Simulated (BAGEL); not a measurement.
# HF/cc-pV(D+d)Z (density fitting with svp-jkfit) run of LiCl (SMILES [Li][Cl])

We compute an optimisation with harmonic vibrations of LiCl. 

The calculation is run with BAGEL 1.2.2.

5 further runs of the same task are left out: 2 that didn't finish, 3 set aside as unsound or not needed.

**Experimental background.**

Huber and Herzberg, Constants of Diatomic Molecules quotes, for the gas: bond length 2.02067 Å; harmonic wavenumber 643.31 cm⁻¹.

The results are compared with them further down.

## 1. Starting point

LiCl: 2 atoms, total charge 0, spin state singlet. SMILES: `[Li][Cl]`. Geometry: a rough force-field guess. The run starts from this shape.

Bond lengths: Li1–Cl2 2.289 Å.

## 2. An optimisation with harmonic vibrations at HF/cc-pV(D+d)Z (density fitting with svp-jkfit)

job.json reads:

```json
{ "bagel": [

{
  "title": "molecule",
  "basis": "cc-pv_d+d_z.json",
  "df_basis": "svp-jkfit",
  "angstrom": true,
  "geometry": [
    { "atom": "Li", "xyz": [       0.989100,      -0.378100,       0.491800 ] },
    { "atom": "Cl", "xyz": [      -0.959600,       0.317900,      -0.487700 ] }
  ]
},

{
  "title": "optimize",
  "opttype": "energy",
  "internal": false,
  "maxiter": 40,
  "method": [
    { "title": "hf" }
  ]
},

{
  "title": "hessian",
  "method": [
    { "title": "hf" }
  ]
}

]}
```

The basis set cc-pV(D+d)Z is read from a file made from the Basis Set Exchange's data (not shown).

Started as:

```bash
$ BAGEL_NUM_THREADS=1 BAGEL job.json > job.out
```

The program printed:

```text
* using 1 threads per process

  ===============================================================
  ===============================================================

  *** Geometry ***

  { "atom" : "Li", "xyz" : [      1.869128,     -0.714505,      0.929367 ] },
  { "atom" : "Cl", "xyz" : [     -1.813381,      0.600744,     -0.921619 ] },

  Number of auxiliary basis functions:      179

  Since a DF basis is specified, we compute 2- and 3-index integrals:
    o Being stored without compression. Storage requirement is 0.002 GB

  Number of basis functions:       37
  Number of electrons      :       20

    * METHOD: MOLECULE                             0.03

    * Use approximate Hessian for optimization

  *** RHF ***

  === Nuclear Repulsion ===
    11.7883528822

      * DIIS with orbital gradients will be used.

  === RHF iteration (cc-pv_d+d_z.json) ===
      0       -466.97307077          0.01218124           0.00
      1       -467.02127127          0.00430643           0.00
      2       -467.02791668          0.00050247           0.00
[... 6 lines of this table left out ...]
      9       -467.02801873          0.00000001           0.00
    * SCF iteration converged.

    * Permanent dipole moment:
           (   -2.818955,     1.006821,    -1.416927) a.u.

  * Nuclear energy gradient

    o Atom   0
        x          0.0201758216
        y         -0.0072060204
        z          0.0101412312
    o Atom   1
        x         -0.0201758217
        y          0.0072060204
        z         -0.0101412312
  * Gradient computed with                              0.15

  === Convergence status ===

                         Maximum     Tolerance   Converged?
  * Gradient            0.020176      0.000010           No
  * Displacement        0.020153      0.000040           No
  * Energy change    -467.028019      0.000001           No

[... 30 lines left out ...]
  ++ Mass Weighted Hessian ++
[... 11 lines left out ...]
  ++ Symmetrized Mass Weighted Hessian ++
[... 9 lines left out ...]
    * Projecting out translational and rotational degrees of freedom

 Mass Weighted Hessian Eigenvalues
  -0.00000  -0.00000  -0.00000   0.00000   0.00000   0.01505

  ++ Mass Weighted Hessian Eigenvectors ++

                         0                   1                   2                   3                   4                   5
     0        0.0100386390       -0.4798625564       -0.0801942540        0.0269515199        0.3956873718        0.7783990967
     1        0.7547346141       -0.4351620392        0.3912901890       -0.0604862975        0.0834229870       -0.2779993937
     2        0.5162837292        0.6454765120        0.0647060165        0.3991754281       -0.0140750861        0.3912610183
     3       -0.0044418037        0.2123251260       -0.1812419495        0.0609114216        0.8942679439       -0.3444188007
     4       -0.3339479603        0.1925464563        0.8843301500       -0.1367012464        0.1885390042        0.1230065890
     5       -0.2284404280       -0.2856044503        0.1462379657        0.9021510788       -0.0318102095       -0.1731215404

    * Vibrational frequencies, IR intensities, and corresponding cartesian eigenvectors

                                    0                   1                   2                   3                   4                   5
      Freq (cm-1)                0.00                0.00                0.00                0.00                0.00              630.62

 IR Int. (km/mol)                0.00                0.00                0.00                0.00                0.00              126.03
[... 7 lines of this table left out ...]
                5            -0.03837            -0.04797             0.02456             0.15151            -0.00534            -0.02908

    * METHOD: HESSIAN                              2.09

  ===============================================================
```

Run time: 3.9 s. Hardware: 1 thread of AMD EPYC 7R43 (Zen 3), shared host; peak memory 0.082 GiB.

## 3. Results

At HF/cc-pV(D+d)Z (density fitting with svp-jkfit):

| quantity | value |
| --- | --- |
| total energy at the end | -467.03333 Eh |
| bond length | 2.080 Å |
| harmonic wavenumber | 631 cm⁻¹ |
| zero-point energy | 3.8 kJ/mol |

At the final geometry: Bond lengths: Li1–Cl2 2.080 Å. The one mode is real, so the shape is a minimum at this level. The measured bond length is 2.021 Å (Huber and Herzberg, Constants of Diatomic Molecules); the computed value is 0.060 Å (3.0 %) too high. Experiment gives 643 cm⁻¹ for the harmonic wavenumber (Huber and Herzberg, Constants of Diatomic Molecules), so the computed value is 13 cm⁻¹ (2.0 %) too low.
